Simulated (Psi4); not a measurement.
# CH6Si (SMILES C[SiH3]): wB97X-V/def2-TZVP, part 2 of 2

Psi4 1.11. Earlier steps stand in the parts before.

### Step 3. The distorted shape

calc.dat reads:

```
memory 2.2 GB

molecule mol {
  C     -0.456629     0.603163    -2.365704
  Si     0.162420    -0.214550     0.841500
  H     -1.515599     0.475933    -2.600984
  H      0.120341    -0.027997    -3.045204
  H     -0.188529     1.644143    -2.559264
  H     -0.624960     0.646220     1.765390
  H      1.605560    -0.040010     1.159870
  H     -0.203110    -1.633210     1.102780
  units angstrom
  symmetry c1
}

set puream true
set e_convergence 1e-09
set d_convergence 1e-08
set scf_type pk
set dft_radial_points 99
set dft_spherical_points 590

E, wfn = energy('wb97x-v/def2-TZVP', return_wfn=True)
print_variables()
```

Run with:

```sh
$ psi4 -n 1 calc.dat calc.out
```

calc.out:

```text
Psi4 1.11 release

   => Loading Basis Set <=

    Name: DEF2-TZVP
    Role: ORBITAL
    Keyword: BASIS

         ---------------------------------------------------------
                                   SCF
                              RKS Reference
                        1 Threads,   2098 MiB Core
         ---------------------------------------------------------

  ==> Geometry <==

    Molecular point group: c1
    Full point group: C1

    Geometry (in Angstrom), charge = 0, multiplicity = 1:

       Center              X                  Y                   Z               Mass
    ------------   -----------------  -----------------  -----------------  -----------------
         C           -0.418645631007     0.552995133804    -2.168937335641    12.000000000000
         SI           0.200403368993    -0.264717866196     1.038266664359    27.976926534650
         H           -1.477615631007     0.425765133804    -2.404217335641     1.007825032230
         H            0.158324368993    -0.078164866196    -2.848437335641     1.007825032230
         H           -0.150545631007     1.593975133804    -2.362497335641     1.007825032230
         H           -0.586976631007     0.596052133804     1.962156664359     1.007825032230
         H            1.643543368993    -0.090177866196     1.356636664359     1.007825032230
         H           -0.165126631007    -1.683377866196     1.299546664359     1.007825032230

  Running in c1 symmetry.

  Rotational constants: A =      1.87092  B =      0.13033  C =      0.13033 [cm^-1]
  Rotational constants: A =  56088.73715  B =   3907.23867  C =   3907.23786 [MHz]
  Nuclear repulsion =   47.463556440620991

  Charge       = 0
  Multiplicity = 1
  Electrons    = 26
  Nalpha       = 13
  Nbeta        = 13

  ==> Algorithm <==

  SCF Algorithm Type is PK.
  DIIS enabled.
  MOM disabled.
  Fractional occupation disabled.
  Guess Type is SAD.
  Energy threshold   = 1.00e-09
  Density threshold  = 1.00e-08
  Integral threshold = 1.00e-12

  ==> Primary Basis <==

  Basis Set: DEF2-TZVP
    Blend: DEF2-TZVP
    Number of shells: 48
    Number of basis functions: 104
    Number of Cartesian functions: 114
    Spherical Harmonics?: true
    Max angular momentum: 3

  ==> DFT Potential <==

   => LibXC <=

    Version 7.1.2

   => Composite Functional: WB97X-V <=

    wB97X-V Hyb-GGA Exchange-Correlation Functional

    Deriv               =              1
    GGA                 =           TRUE
    Meta                =          FALSE

    Exchange Hybrid     =           TRUE
    MP2 Hybrid          =          FALSE

   => Exchange-Correlation Functionals <=

    1.0000   wB97X-V range-separated functional

   => Exact (HF) Exchange <=

    0.8330            HF,LR [omega = 0.3000]
    0.1670               HF

   => LibXC Density Thresholds  <==

    XC_HYB_GGA_XC_WB97X_V:  1.00E-14

   => VV10 Non-Local Parameters <=

    VV10 B              =     6.0000E+00
    VV10 C              =     1.0000E-02

   => Molecular Quadrature <=

    Radial Scheme          =       TREUTLER
    Pruning Scheme         =           NONE
    Nuclear Scheme         =       TREUTLER

    Blocking Scheme        =         OCTREE
    BS radius alpha        =              1
    Pruning alpha          =              1
    Radial Points          =             99
    Spherical Points       =            590
    Total Points           =         449087
    Total Blocks           =           3307
    Max Points             =            256
    Max Functions          =            103
    Weights Tolerance      =       1.00E-15

  ==> Integral Setup <==

  Using in-core PK algorithm.
   Calculation information:
      Number of atoms:                   8
      Number of AO shells:              48
      Number of primitives:             83
      Number of atomic orbitals:       114
      Number of basis functions:       104

      Integral cutoff                 1.00e-12
      Number of threads:                 1

  Performing in-core PK
  Using 44725590 doubles for integral storage.
  We computed 563180 shell quartets total.
  Whereas there are 692076 unique shell quartets.

  Computing range-separated integrals for PK
  We computed 563180 wK shell quartets total.
  Whereas there are 692076 wK unique shell quartets.

  ==> DiskJK: Disk-Based J/K Matrices <==

    J tasked:                  Yes
    K tasked:                  Yes
    wK tasked:                 Yes
    Omega:               3.000E-01
    Memory [MiB]:              892
    Schwarz Cutoff:          1E-12

  Cached 50.0% of DFT collocation blocks in 0.491 [GiB].

  Minimum eigenvalue in the overlap matrix is 2.0072488471E-03.
  Reciprocal condition number of the overlap matrix is 3.3417472597E-04.
    Using symmetric orthogonalization.

  ==> Pre-Iterations <==

  SCF Guess: Superposition of Atomic Densities via on-the-fly atomic UHF (no occupation information).

   -------------------------
    Irrep   Nso     Nmo
   -------------------------
     A        104     104
   -------------------------
    Total     104     104
   -------------------------

  ==> Iterations <==

                        Total Energy        Delta E     RMS |[F,P]|

   @RKS iter SAD:  -329.96420572741272   -3.29964e+02   0.00000e+00
   @RKS iter   1:  -330.75887924847791   -7.94674e-01   6.14685e-03 ADIIS/DIIS
   @RKS iter   2:  -330.65365506759315    1.05224e-01   6.62115e-03 ADIIS/DIIS
   @RKS iter   3:  -331.00480198007688   -3.51147e-01   7.90724e-04 ADIIS/DIIS
   @RKS iter   4:  -331.00892957710602   -4.12760e-03   3.00986e-04 ADIIS/DIIS
   @RKS iter   5:  -331.00948594216402   -5.56365e-04   9.19769e-05 DIIS
   @RKS iter   6:  -331.00955993094988   -7.39888e-05   1.61580e-05 DIIS
   @RKS iter   7:  -331.00956223323658   -2.30229e-06   3.07585e-06 DIIS
   @RKS iter   8:  -331.00956232992331   -9.66867e-08   3.08702e-07 DIIS
   @RKS iter   9:  -331.00956233208728   -2.16397e-09   7.17164e-08 DIIS
   @RKS iter  10:  -331.00956233213793   -5.06475e-11   1.55763e-08 DIIS
   @RKS iter  11:  -331.00956233213958   -1.64846e-12   3.12952e-09 DIIS
  Energy and wave function converged.

  ==> Post-Iterations <==

   Electrons on quadrature grid:
      Ntotal   =   26.0000000711 ; deviation = 7.109e-08

    Orbital Energies [Eh]
    ---------------------

    Doubly Occupied:

       1A    -66.174113     2A    -10.288519     3A     -5.421748
       4A     -3.773702     5A     -3.770024     6A     -3.770024
       7A     -0.794704     8A     -0.663256     9A     -0.497554
      10A     -0.497552    11A     -0.465908    12A     -0.465907
      13A     -0.307512

    Virtual:

      14A     -0.040389    15A      0.110409    16A      0.110409
      17A      0.125125    18A      0.151448    19A      0.211195
      20A      0.211197    21A      0.221635    22A      0.238620
      23A      0.238621    24A      0.259244    25A      0.259246
      26A      0.349892    27A      0.349894    28A      0.352940
      29A      0.354182    30A      0.397167    31A      0.397170
      32A      0.451761    33A      0.472087    34A      0.552743
      35A      0.573325    36A      0.573328    37A      0.642076
      38A      0.649421    39A      0.649425    40A      0.738986
      41A      0.738987    42A      0.902289    43A      0.986807
      44A      1.030684    45A      1.030686    46A      1.055865
      47A      1.055866    48A      1.071347    49A      1.084659
      50A      1.084661    51A      1.111446    52A      1.111447
      53A      1.200341    54A      1.200342    55A      1.230655
      56A      1.302747    57A      1.378401    58A      1.450858
      59A      1.450866    60A      1.598937    61A      1.610827
      62A      1.612032    63A      1.612033    64A      1.653332
      65A      1.841188    66A      1.841191    67A      1.928188
      68A      1.954611    69A      1.954615    70A      2.046203
      71A      2.046204    72A      2.108934    73A      2.115185
      74A      2.163630    75A      2.202692    76A      2.202694
      77A      2.373530    78A      2.426881    79A      2.426884
      80A      2.437805    81A      2.437812    82A      2.671068
      83A      2.675701    84A      2.675705    85A      2.893180
      86A      2.893189    87A      2.894662    88A      3.033435
      89A      3.093360    90A      3.093362    91A      3.305754
      92A      3.305761    93A      3.433725    94A      3.447291
      95A      3.607299    96A      3.607304    97A      4.304916
      98A      4.304927    99A      4.466653   100A      6.160201
     101A      6.231380   102A      6.231382   103A     10.414917
     104A     22.042388

    Final Occupation by Irrep:
              A
    DOCC [    13 ]
    NA   [    13 ]
    NB   [    13 ]

  @RKS Final Energy:  -331.00956233213958

   => Energetics <=

    Nuclear Repulsion Energy =             47.4635564406209909
    One-Electron Energy =                -549.4146172088952653
    Two-Electron Energy =                 191.3028152667765198
    DFT Exchange-Correlation Energy =     -20.4692328813157047
    Empirical Dispersion Energy =           0.0000000000000000
    VV10 Nonlocal Energy =                  0.1079160506738360
    Total Energy =                       -331.0095623321395806

Computation Completed

Properties will be evaluated at   0.000000,   0.000000,   0.000000 [a0]

Properties computed using the SCF density matrix

 Multipole Moments:

 ------------------------------------------------------------------------------------
     Multipole            Electronic (a.u.)      Nuclear  (a.u.)        Total (a.u.)
 ------------------------------------------------------------------------------------

 L = 1.  Multiply by 2.5417464519 to convert [e a0] to [Debye]
 Dipole X            :          0.5794370           -0.5378603            0.0415767
 Dipole Y            :         -0.7654413            0.7105228           -0.0549185
 Dipole Z            :          3.0021717           -2.7867843            0.2153874
 Magnitude           :                                                    0.2261336

 ------------------------------------------------------------------------------------

	total time  =        220 seconds =       3.67 minutes

  Variable Map:
  ----------------------------------------------------------------------------
  "CURRENT ENERGY"              =>    -331.009562332140
  "CURRENT REFERENCE ENERGY"    =>    -331.009562332140
  "DD SOLVATION ENERGY"         =>       0.000000000000
  "DFT FUNCTIONAL TOTAL ENERGY" =>    -331.009562332140
  "DFT TOTAL ENERGY"            =>    -331.009562332140
  "DFT VV10 ENERGY"             =>       0.107916050674
  "DFT XC ENERGY"               =>     -20.469232881316
  "GRID ELECTRONS ALPHA"        =>      13.000000035543
  "GRID ELECTRONS BETA"         =>      13.000000035543
  "GRID ELECTRONS TOTAL"        =>      26.000000071085
  "NUCLEAR REPULSION ENERGY"    =>      47.463556440621
  "ONE-ELECTRON ENERGY"         =>    -549.414617208895
  "PCM POLARIZATION ENERGY"     =>       0.000000000000
  "PE ENERGY"                   =>       0.000000000000
  "SCF ITERATION ENERGY"        =>    -331.009562332140
  "SCF ITERATIONS"              =>      11.000000000000
  "SCF TOTAL ENERGY"            =>    -331.009562332140
  "TWO-ELECTRON ENERGY"         =>     191.302815266777
  "XC GRID RADIAL POINTS"       =>      99.000000000000
  "XC GRID SPHERICAL POINTS"    =>     590.000000000000
  "XC GRID TOTAL POINTS"        =>  449087.000000000000

  Array Variable Map:
  ----------------------------------------------------------------------------
  "CURRENT DIPOLE"              =>       0.041576671113 ... 0.215387383006 1 by 3
  "SCF DIPOLE"                  =>       0.041576671113 ... 0.215387383006 1 by 3
  "SCF TOTAL ENERGIES"          =>    -329.964205727413 ... -331.009562332140 1 by 12

    Psi4 run time: 0:03:40.49
```

It took 3.7 min on 1 thread of AMD EPYC 7R43 (Zen 3), shared host; peak memory 1.1 GiB.

### Step 4. Results

The summary covers parts 1 to 2.

Level: wB97X-V/def2-TZVP.

| quantity | value |
| --- | --- |
| first shape: total energy | -331.17133 Eh |
| first shape: dipole moment | 0.80 D |
| first shape: HOMO energy | -11.66 eV |
| first shape: LUMO energy | 2.55 eV |
| first shape: HOMO–LUMO gap | 14.21 eV |
| distorted shape: total energy | -331.00956 Eh |
| distorted shape: dipole moment | 0.57 D |
| distorted shape: HOMO energy | -8.37 eV |
| distorted shape: LUMO energy | -1.10 eV |
| distorted shape: HOMO–LUMO gap | 7.27 eV |
| energy change with the C1–Si2 bond stretched from 1.871 to 3.367 Å | 4.402 eV |

What this shows: With the C1–Si2 bond stretched from 1.871 to 3.367 Å the energy rises by 4.40 eV (102 kcal/mol). The first shape isn't relaxed at this level, so the change isn't measured from a minimum. A restricted reference can't describe the breaking bond well at this length. Experiment gives 0.74 D for the dipole moment (NIST CCCBDB), so the computed value is 0.06 D (8 %) too high.
